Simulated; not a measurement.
**H₂F (doublet): from Hartree-Fock to the top rungs at distance H1–H2 along a hydrogen transfer = 0.745 Å, cc-pVDZ**

How much of the correlation energy of H₂F (doublet) does each wave-function method recover here?

The runs use an electronic-structure code, Gaussian basis; cc-pVDZ, core rule «outside noble gas», up to 1 orbitals frozen.

To be run: UHF; CCSD(T) on ROHF; CCSD(T) on UHF; BCCD(T) on ROHF; CISD; CCSDT(Q) on ROHF; CCSDT(Q) on UHF; CCSDTQ on ROHF; CCSDTQ on UHF; CASSCF and MRCISD+Q, 3 electrons in 3 orbitals; CASSCF and NEVPT2, 3 electrons in 3 orbitals; CASSCF and MRCISD+Q, 9 electrons in 6 orbitals; CASSCF and MRCISD+Q(relaxed), 9 electrons in 6 orbitals; CASSCF and NEVPT2, 9 electrons in 6 orbitals.

## Step 1: The system

The geometry derives from fragments relaxed apart (PBE0/def2-TZVP) and kept rigid, so it is no stationary point. A hydrogen atom is moved between rigid fragments.

3 atoms, charge 0, spin multiplicity 2.

Atoms are counted from 1 here; the program's logs count them from 0.

Bond lengths: H1–H2 0.745 Å, H2–F3 1.156 Å. Angles: H1–H2–F3 180.0°.

Coordinates:

```xyz
3
FH2
H     0.00000    0.00000   -0.88200
H     0.00000    0.00000   -0.13700
F     0.00000    0.00000    1.01900
```

In the tables R marks a restricted open-shell determinant and U an unrestricted one; 'pair' is the active space of 3 electrons in 3 orbitals; 'valence' is the active space of 9 electrons in 6 orbitals; energies count from the table's Hartree-Fock row.

## Step 2: UHF

in.yaml reads:

```yaml
crystal:
  periodic: [false, false, false]
  atoms:
    - {symbol: H, position_ang: [0.000000, 0.000000, -0.882000]}
    - {symbol: H, position_ang: [0.000000, 0.000000, -0.137000]}
    - {symbol: F, position_ang: [0.000000, 0.000000, 1.019000]}
basis:
  gaussian: {orbitals: cc-pVDZ}
magnetization: {spin_polarized: true, initial_magnetization: 1}
hamiltonian: {xc: hf}
output: {orbitals: {seedname: orbitals}}
```

Launch:

```
$ dft run in.yaml --threads 1 --pin off --events-out ev --progress --plain --max-ram 5632MiB --backend cpu
```

What it wrote:

```text
Functional definition: HF
  name "HF"
  cite "Fock, Z. Phys. 61, 126 (1930) doi:10.1007/BF01340294"
  parent pbe
  exchange = exact_x
  correlation = 0
213 factors; integrals over basis functions are off by at most 1.5e-3 eV
mean field evaluation 1: about -2732.2434 eV, gradient 1.5e1 eV
mean field evaluation 2: about -2732.2438 eV, gradient 1.5e1 eV
mean field evaluation 4: about -2733.5596 eV, gradient 2.6e0 eV
mean field evaluation 8: about -2733.6948 eV, gradient 3.1e-1 eV
mean field evaluation 16: about -2732.0495 eV, gradient 7.3e-1 eV
mean field -2733.69749274 eV, -100.4615298914 hartree, gradient 2.1e-5 eV, S^2 0.780726; 0 other end points of the search recorded, 0 dependent functions left out
reference -2733.69749274 eV, -100.4615298914 hartree; 6, 5 occupied and 18, 19 virtual orbitals, 213 factors
Total energy: -2733.69749274 eV, -100.4615298914 hartree
```

It took 2 s on 1 thread of AMD EPYC 7R13, shared host.

From the report: ⟨S²⟩ of the determinant 0.781 (pure doublet: 0.75).

## Step 3: CCSD(T) on ROHF

in.yaml: that of step 2 with these lines changed.

```diff
@@ -8,4 +8,4 @@
   gaussian: {orbitals: cc-pVDZ}
-magnetization: {spin_polarized: true, initial_magnetization: 1}
-hamiltonian: {xc: hf}
-output: {orbitals: {seedname: orbitals}}
+magnetization: {spin_polarized: false, initial_magnetization: 1}
+correlation: {method: ccsd_t, electrons: outside_noble_gas}
+output: {forces: true}
```

Same command.

What it wrote, cut to the lines that bear on the results:

```text
Functional definition: HF
  name "HF"
  cite "Fock, Z. Phys. 61, 126 (1930) doi:10.1007/BF01340294"
  parent pbe
[...]
213 factors; integrals over basis functions are off by at most 1.5e-3 eV
[...]
mean field -2733.33739048 eV, -100.4482963776 hartree, gradient 2.0e-6 eV, S^2 0.750000; 3 other end points of the search recorded, 0 dependent functions left out
[...]
determinant -2733.33739048 eV, -100.4482963776 hartree, with singles and doubles -2739.48985507 eV, -100.6743952808 hartree
determinant -2731.95512102 eV, -100.3974989118 hartree, with singles and doubles -2737.29897277 eV, -100.5938818413 hartree
1 core orbitals not correlated: weight in the atoms' cores, before any rotation towards them, 1.000 or more for the frozen orbitals, at most 0.000 for the correlated occupied ones
reference -2733.33739048 eV, -100.4482963776 hartree; 5, 4 occupied and 18, 19 virtual orbitals, 213 factors
second order -5.52653548 eV of doubles, -0.19806298 eV of singles
cycle   1  -6.15241879 eV  change    4.6e-5 eV  update   2.6e-4
[...]
cycle   7  -6.15249349 eV  change    7.2e-7 eV  update   4.8e-7
perturbative correction -0.06988471 eV, -0.0025682157 hartree
[...]
Total energy: -2739.55976869 eV, -100.6769645589 hartree
Atom 0 at     0.000000     0.000000    -0.882000 Å, force     0.000000    -0.000000    -4.225426 eV/Å
Atom 1 at     0.000000     0.000000    -0.137000 Å, force     0.000000     0.000000     3.868261 eV/Å
Atom 2 at     0.000000     0.000000     1.019000 Å, force     0.000000     0.000000     0.357165 eV/Å
Dipole moment:    -0.000000    -0.000000    -0.285897 e Å
```

Wall time 0.76 s (1 thread of AMD EPYC 7R13, shared host).

From the report: correlation -6.2224 eV; T1 0.035; largest double amplitude 0.06.

## Step 4: CCSD(T) on UHF

in.yaml: that of step 3 with these lines changed.

```diff
@@ -8,3 +8,3 @@
   gaussian: {orbitals: cc-pVDZ}
-magnetization: {spin_polarized: false, initial_magnetization: 1}
+magnetization: {spin_polarized: true, initial_magnetization: 1}
 correlation: {method: ccsd_t, electrons: outside_noble_gas}
```

The command is unchanged.

What it wrote, cut to the lines that bear on the results:

```text
Functional definition: HF
  name "HF"
  cite "Fock, Z. Phys. 61, 126 (1930) doi:10.1007/BF01340294"
  parent pbe
[...]
213 factors; integrals over basis functions are off by at most 1.5e-3 eV
[...]
mean field -2733.69749274 eV, -100.4615298914 hartree, gradient 1.5e-6 eV, S^2 0.780726; 5 other end points of the search recorded, 0 dependent functions left out
determinant -2733.69749274 eV, -100.4615298914 hartree, with singles and doubles -2739.49768784 eV, -100.6746831300 hartree
determinant -2732.05398399 eV, -100.4011320591 hartree, with singles and doubles -2737.30035691 eV, -100.5939327075 hartree
1 core orbitals not correlated: weight in the atoms' cores, before any rotation towards them, 1.000 or more for the frozen orbitals, at most 0.000 for the correlated occupied ones
reference -2733.69749274 eV, -100.4615298914 hartree; 5, 4 occupied and 18, 19 virtual orbitals, 213 factors
second order -5.32961102 eV of doubles, -0.00000000 eV of singles
cycle   1  -5.80028380 eV  change   -8.9e-5 eV  update   6.3e-4
[...]
cycle   8  -5.80080227 eV  change   -1.4e-8 eV  update   5.5e-7
perturbative correction -0.06242149 eV, -0.0022939475 hartree
[...]
Total energy: -2739.56071650 eV, -100.6769993904 hartree
Atom 0 at     0.000000     0.000000    -0.882000 Å, force     0.000000     0.000000    -4.227908 eV/Å
Atom 1 at     0.000000     0.000000    -0.137000 Å, force     0.000000    -0.000000     3.872307 eV/Å
Atom 2 at     0.000000     0.000000     1.019000 Å, force    -0.000000    -0.000000     0.355601 eV/Å
Dipole moment:     0.000000    -0.000000    -0.285923 e Å
```

Run time: 0.82 s. Hardware: 1 thread of AMD EPYC 7R13, shared host.

From the report: ⟨S²⟩ of the determinant 0.781 (pure doublet: 0.75); correlation -5.8632 eV; T1 0.023; largest double amplitude 0.06.

## Step 5: BCCD(T) on ROHF

in.yaml: that of step 4 with these lines changed.

```diff
@@ -8,4 +8,3 @@
   gaussian: {orbitals: cc-pVDZ}
-magnetization: {spin_polarized: true, initial_magnetization: 1}
-correlation: {method: ccsd_t, electrons: outside_noble_gas}
-output: {forces: true}
+magnetization: {spin_polarized: false, initial_magnetization: 1}
+correlation: {method: bccd_t, electrons: outside_noble_gas}
```

Same command.

What it wrote, cut to the lines that bear on the results:

```text
Functional definition: HF
  name "HF"
  cite "Fock, Z. Phys. 61, 126 (1930) doi:10.1007/BF01340294"
  parent pbe
[...]
213 factors; integrals over basis functions are off by at most 1.5e-3 eV
[...]
mean field -2733.33739048 eV, -100.4482963776 hartree, gradient 2.0e-6 eV, S^2 0.750000; 3 other end points of the search recorded, 0 dependent functions left out
[...]
determinant -2733.33739048 eV, -100.4482963776 hartree, with singles and doubles -2739.48985507 eV, -100.6743952808 hartree
determinant -2731.95512102 eV, -100.3974989118 hartree, with singles and doubles -2737.29897277 eV, -100.5938818413 hartree
1 core orbitals not correlated: weight in the atoms' cores, before any rotation towards them, 1.000 or more for the frozen orbitals, at most 0.000 for the correlated occupied ones
reference -2733.33739048 eV, -100.4482963776 hartree; 5, 4 occupied and 18, 19 virtual orbitals, 213 factors
second order -5.52653548 eV of doubles, -0.19806298 eV of singles
cycle   1  -6.15000926 eV  change    2.5e-3 eV  update   1.1e-2
[...]
cycle   9  -6.14889442 eV  change    1.3e-6 eV  update   2.5e-6
perturbative correction -0.07280843 eV, -0.0026756606 hartree
Total energy: -2739.55909333 eV, -100.6769397402 hartree
```

Wall time 0.71 s (1 thread of AMD EPYC 7R13, shared host).

From the report: correlation -6.2217 eV; largest double amplitude 0.06.

## Step 6: CISD

in.yaml: that of step 5 with these lines changed.

```diff
@@ -9,2 +9,2 @@
 magnetization: {spin_polarized: false, initial_magnetization: 1}
-correlation: {method: bccd_t, electrons: outside_noble_gas}
+correlation: {active_space: {ras: {orbitals: [4, 1, 18], electrons: 9, max_holes: 2, max_particles: 2}, fixed_orbitals: true}}
```

Launched as before.

What it wrote:

```text
Functional definition: HF
  name "HF"
  cite "Fock, Z. Phys. 61, 126 (1930) doi:10.1007/BF01340294"
  parent pbe
  exchange = exact_x
  correlation = 0
213 factors; integrals over basis functions are off by at most 1.5e-3 eV
mean field evaluation 1: about -2731.8811 eV, gradient 2.0e1 eV
mean field evaluation 2: about -2731.8814 eV, gradient 2.0e1 eV
mean field evaluation 4: about -2733.2104 eV, gradient 2.8e0 eV
mean field evaluation 8: about -2733.3373 eV, gradient 8.0e-2 eV
mean field evaluation 16: about -2731.9551 eV, gradient 2.4e-3 eV
mean field evaluation 32: about -2733.3374 eV, gradient 2.0e-6 eV
mean field -2733.33739048 eV, -100.4482963776 hartree, gradient 2.0e-6 eV, S^2 0.750000; 3 other end points of the search recorded, 0 dependent functions left out
reference -2733.33739048 eV, -100.4482963776 hartree; 6, 5 occupied and 18, 19 virtual orbitals, 213 factors
state -2739.21658797 eV, -100.6643529000 hartree
Total energy: -2739.21658797 eV, -100.6643529000 hartree
```

Wall time 0.6 s (1 thread of AMD EPYC 7R13, shared host).

From the report: 3,800 determinants.

## Step 7: CCSDT(Q) on ROHF

in.yaml: that of step 6 with these lines changed.

```diff
@@ -9,2 +9,2 @@
 magnetization: {spin_polarized: false, initial_magnetization: 1}
-correlation: {active_space: {ras: {orbitals: [4, 1, 18], electrons: 9, max_holes: 2, max_particles: 2}, fixed_orbitals: true}}
+correlation: {method: ccsdt_q, electrons: outside_noble_gas}
```

The command is unchanged.

What it wrote, cut to the lines that bear on the results:

```text
Functional definition: HF
  name "HF"
  cite "Fock, Z. Phys. 61, 126 (1930) doi:10.1007/BF01340294"
  parent pbe
[...]
347 factors; integrals over basis functions are off by at most 1.8e-7 eV
[...]
mean field -2733.33740147 eV, -100.4482967813 hartree, gradient 2.0e-6 eV, S^2 0.750000; 3 other end points of the search recorded, 0 dependent functions left out
[...]
determinant -2733.33740147 eV, -100.4482967813 hartree, with singles and doubles -2739.48986722 eV, -100.6743957276 hartree
determinant -2731.95513021 eV, -100.3974992496 hartree, with singles and doubles -2737.29898104 eV, -100.5938821452 hartree
1 core orbitals not correlated: weight in the atoms' cores, before any rotation towards them, 1.000 or more for the frozen orbitals, at most 0.000 for the correlated occupied ones
reference -2733.33740147 eV, -100.4482967813 hartree; 5, 4 occupied and 18, 19 virtual orbitals, 347 factors
second order -5.52655645 eV of doubles, -0.19806282 eV of singles
cycle   1  -5.91774128 eV  change   -1.9e-1 eV  update   6.1e-2
[...]
cycle  14  -6.22796780 eV  change   -5.4e-7 eV  update   1.6e-7
perturbative correction -0.01109530 eV, -0.0004077446 hartree
Total energy: -2739.57646457 eV, -100.6775781211 hartree
```

Wall time 4.3 s (1 thread of AMD EPYC 7R13, shared host).

From the report: correlation -6.2391 eV; T1 0.035; largest double amplitude 0.07.

## Step 8: CCSDT(Q) on UHF

in.yaml: that of step 7 with these lines changed.

```diff
@@ -8,3 +8,3 @@
   gaussian: {orbitals: cc-pVDZ}
-magnetization: {spin_polarized: false, initial_magnetization: 1}
+magnetization: {spin_polarized: true, initial_magnetization: 1}
 correlation: {method: ccsdt_q, electrons: outside_noble_gas}
```

Launched as before.

What it wrote, cut to the lines that bear on the results:

```text
Functional definition: HF
  name "HF"
  cite "Fock, Z. Phys. 61, 126 (1930) doi:10.1007/BF01340294"
  parent pbe
[...]
347 factors; integrals over basis functions are off by at most 1.8e-7 eV
[...]
mean field -2733.69750357 eV, -100.4615302893 hartree, gradient 1.5e-6 eV, S^2 0.780726; 5 other end points of the search recorded, 0 dependent functions left out
determinant -2733.69750357 eV, -100.4615302893 hartree, with singles and doubles -2739.49769973 eV, -100.6746835669 hartree
determinant -2732.05399326 eV, -100.4011323996 hartree, with singles and doubles -2737.30036521 eV, -100.5939330125 hartree
1 core orbitals not correlated: weight in the atoms' cores, before any rotation towards them, 1.000 or more for the frozen orbitals, at most 0.000 for the correlated occupied ones
reference -2733.69750357 eV, -100.4615302893 hartree; 5, 4 occupied and 18, 19 virtual orbitals, 347 factors
second order -5.32963045 eV of doubles, -0.00000000 eV of singles
cycle   1  -5.57108369 eV  change   -2.4e-1 eV  update   5.4e-2
[...]
cycle  15  -5.86862126 eV  change   -3.0e-7 eV  update   1.2e-7
perturbative correction -0.01036925 eV, -0.0003810630 hartree
Total energy: -2739.57649408 eV, -100.6775792058 hartree
```

It took 3.7 s on 1 thread of AMD EPYC 7R13, shared host.

From the report: ⟨S²⟩ of the determinant 0.781 (pure doublet: 0.75); correlation -5.8790 eV; T1 0.022; largest double amplitude 0.07.

## Step 9: CCSDTQ on ROHF

in.yaml: that of step 8 with these lines changed.

```diff
@@ -8,3 +8,3 @@
   gaussian: {orbitals: cc-pVDZ}
-magnetization: {spin_polarized: true, initial_magnetization: 1}
-correlation: {method: ccsdt_q, electrons: outside_noble_gas}
+magnetization: {spin_polarized: false, initial_magnetization: 1}
+correlation: {method: ccsdtq, electrons: outside_noble_gas}
```

Launch:

```
$ dft run in.yaml --threads 2 --pin off --events-out ev --progress --plain --max-ram 16896MiB --backend cuda --devices 0, --max-vram 18GiB
```

What it wrote, cut to the lines that bear on the results:

```text
Functional definition: HF
  name "HF"
  cite "Fock, Z. Phys. 61, 126 (1930) doi:10.1007/BF01340294"
  parent pbe
[...]
347 factors; integrals over basis functions are off by at most 1.8e-7 eV
[...]
mean field -2733.33740147 eV, -100.4482967813 hartree, gradient 2.0e-6 eV, S^2 0.750000; 3 other end points of the search recorded, 0 dependent functions left out
[...]
determinant -2733.33740147 eV, -100.4482967813 hartree, with singles and doubles -2739.48986673 eV, -100.6743957093 hartree
determinant -2731.95513021 eV, -100.3974992496 hartree, with singles and doubles -2737.29898114 eV, -100.5938821491 hartree
1 core orbitals not correlated: weight in the atoms' cores, before any rotation towards them, 1.000 or more for the frozen orbitals, at most 0.000 for the correlated occupied ones
reference -2733.33740147 eV, -100.4482967813 hartree; 5, 4 occupied and 18, 19 virtual orbitals, 347 factors
second order -5.52655645 eV of doubles, -0.19806282 eV of singles
cycle   1  -5.91774240 eV  change   -1.9e-1 eV  update   6.1e-2
[...]
cycle  15  -6.23851112 eV  change   -5.4e-7 eV  update   1.7e-7
Total energy: -2739.57591259 eV, -100.6775578363 hartree
```

Wall time 12 s (1 × H100 (card shared with other runs) with 2 threads of AMD EPYC 7R13, shared host); peak host memory 0.85 GiB.

From the report: correlation -6.2385 eV; T1 0.035; largest double amplitude 0.07.

## Step 10: CCSDTQ on UHF

in.yaml: that of step 9 with these lines changed.

```diff
@@ -8,3 +8,3 @@
   gaussian: {orbitals: cc-pVDZ}
-magnetization: {spin_polarized: false, initial_magnetization: 1}
+magnetization: {spin_polarized: true, initial_magnetization: 1}
 correlation: {method: ccsdtq, electrons: outside_noble_gas}
```

Launched as before.

What it wrote, cut to the lines that bear on the results:

```text
Functional definition: HF
  name "HF"
  cite "Fock, Z. Phys. 61, 126 (1930) doi:10.1007/BF01340294"
  parent pbe
[...]
347 factors; integrals over basis functions are off by at most 1.8e-7 eV
[...]
mean field -2733.69750357 eV, -100.4615302893 hartree, gradient 1.5e-6 eV, S^2 0.780726; 5 other end points of the search recorded, 0 dependent functions left out
determinant -2733.69750357 eV, -100.4615302893 hartree, with singles and doubles -2739.49769955 eV, -100.6746835603 hartree
determinant -2732.05399326 eV, -100.4011323996 hartree, with singles and doubles -2737.30036517 eV, -100.5939330114 hartree
1 core orbitals not correlated: weight in the atoms' cores, before any rotation towards them, 1.000 or more for the frozen orbitals, at most 0.000 for the correlated occupied ones
reference -2733.69750357 eV, -100.4615302893 hartree; 5, 4 occupied and 18, 19 virtual orbitals, 347 factors
second order -5.32963045 eV of doubles, -0.00000000 eV of singles
cycle   1  -5.57108475 eV  change   -2.4e-1 eV  update   5.4e-2
[...]
cycle  16  -5.87878174 eV  change   -2.7e-7 eV  update   1.3e-7
Total energy: -2739.57628531 eV, -100.6775715336 hartree
```

It took 17 s on 1 × H100 (card shared with other runs) with 2 threads of AMD EPYC 7R13, shared host; peak host memory 0.89 GiB.

From the report: ⟨S²⟩ of the determinant 0.781 (pure doublet: 0.75); correlation -5.8788 eV; T1 0.022; largest double amplitude 0.07.

## Step 11: CASSCF and MRCISD+Q, 3 electrons in 3 orbitals

in.yaml: that of step 10 with these lines changed.

```diff
@@ -8,3 +8,3 @@
   gaussian: {orbitals: cc-pVDZ}
-magnetization: {spin_polarized: true, initial_magnetization: 1}
-correlation: {method: ccsdtq, electrons: outside_noble_gas}
+magnetization: {spin_polarized: false, initial_magnetization: 1}
+correlation: {method: fic_mrcisd_q, electrons: outside_noble_gas, active_space: {window: {electrons: 3, orbitals: 3}}}
```

Launch:

```
$ dft run in.yaml --threads 1 --pin off --events-out ev --progress --plain --max-ram 5632MiB --backend cpu
```

What it wrote, cut to the lines that bear on the results:

```text
Functional definition: HF
  name "HF"
  cite "Fock, Z. Phys. 61, 126 (1930) doi:10.1007/BF01340294"
  parent pbe
[...]
213 factors; integrals over basis functions are off by at most 1.5e-3 eV
[...]
mean field -2733.33739048 eV, -100.4482963776 hartree, gradient 2.0e-6 eV, S^2 0.750000; 3 other end points of the search recorded, 0 dependent functions left out
reference -2733.33739048 eV, -100.4482963776 hartree; 6, 5 occupied and 18, 19 virtual orbitals, 213 factors
state -2734.21399515 eV, -100.4805110050 hartree
contracted CI cycle   1: correlation 0.00000000 eV, 0.0000000000 hartree, residual 2.84e1 eV
contracted CI cycle   2: correlation -4.97648327 eV, -0.1828823870 hartree, residual 3.68e0 eV
contracted CI cycle   3: correlation -5.10014996 eV, -0.1874270539 hartree, residual 8.53e-1 eV
contracted CI cycle   4: correlation -5.10683303 eV, -0.1876726525 hartree, residual 1.71e-1 eV
contracted CI cycle   5: correlation -5.10712903 eV, -0.1876835303 hartree, residual 5.22e-2 eV
contracted CI cycle   6: correlation -5.10715969 eV, -0.1876846570 hartree, residual 1.86e-2 eV
contracted CI cycle   7: correlation -5.10716339 eV, -0.1876847927 hartree, residual 5.99e-3 eV
contracted CI cycle   8: correlation -5.10716377 eV, -0.1876848069 hartree, residual 1.74e-3 eV
contracted CI cycle   9: correlation -5.10716380 eV, -0.1876848081 hartree, residual 4.85e-4 eV
state -2734.21399515 eV, -100.4805110050 hartree; corrected -2739.52355841 eV, -100.6756338558 hartree
Total energy: -2739.52355841 eV, -100.6756338558 hartree
```

Run time: 0.3 s. Hardware: 1 thread of AMD EPYC 7R13, shared host.

From the report: 9 determinants; active occupations 1.97, 1.00, 0.03.

## Step 12: CASSCF and NEVPT2, 3 electrons in 3 orbitals

in.yaml: that of step 11 with these lines changed.

```diff
@@ -9,2 +9,2 @@
 magnetization: {spin_polarized: false, initial_magnetization: 1}
-correlation: {method: fic_mrcisd_q, electrons: outside_noble_gas, active_space: {window: {electrons: 3, orbitals: 3}}}
+correlation: {method: sc_nevpt2, electrons: outside_noble_gas, active_space: {window: {electrons: 3, orbitals: 3}}}
```

Launched as before.

What it wrote:

```text
Functional definition: HF
  name "HF"
  cite "Fock, Z. Phys. 61, 126 (1930) doi:10.1007/BF01340294"
  parent pbe
  exchange = exact_x
  correlation = 0
213 factors; integrals over basis functions are off by at most 1.5e-3 eV
mean field evaluation 1: about -2731.8811 eV, gradient 2.0e1 eV
mean field evaluation 2: about -2731.8814 eV, gradient 2.0e1 eV
mean field evaluation 4: about -2733.2104 eV, gradient 2.8e0 eV
mean field evaluation 8: about -2733.3373 eV, gradient 8.0e-2 eV
mean field evaluation 16: about -2731.9551 eV, gradient 2.4e-3 eV
mean field evaluation 32: about -2733.3374 eV, gradient 2.0e-6 eV
mean field -2733.33739048 eV, -100.4482963776 hartree, gradient 2.0e-6 eV, S^2 0.750000; 3 other end points of the search recorded, 0 dependent functions left out
reference -2733.33739048 eV, -100.4482963776 hartree; 6, 5 occupied and 18, 19 virtual orbitals, 213 factors
state -2734.21399515 eV, -100.4805110050 hartree
state -2734.21399515 eV, -100.4805110050 hartree; corrected -2739.22488842 eV, -100.6646579363 hartree
Total energy: -2739.22488842 eV, -100.6646579363 hartree
```

Run time: 0.15 s. Hardware: 1 thread of AMD EPYC 7R13, shared host.

From the report: 9 determinants; active occupations 1.97, 1.00, 0.03.

[end of part 1 of 2]
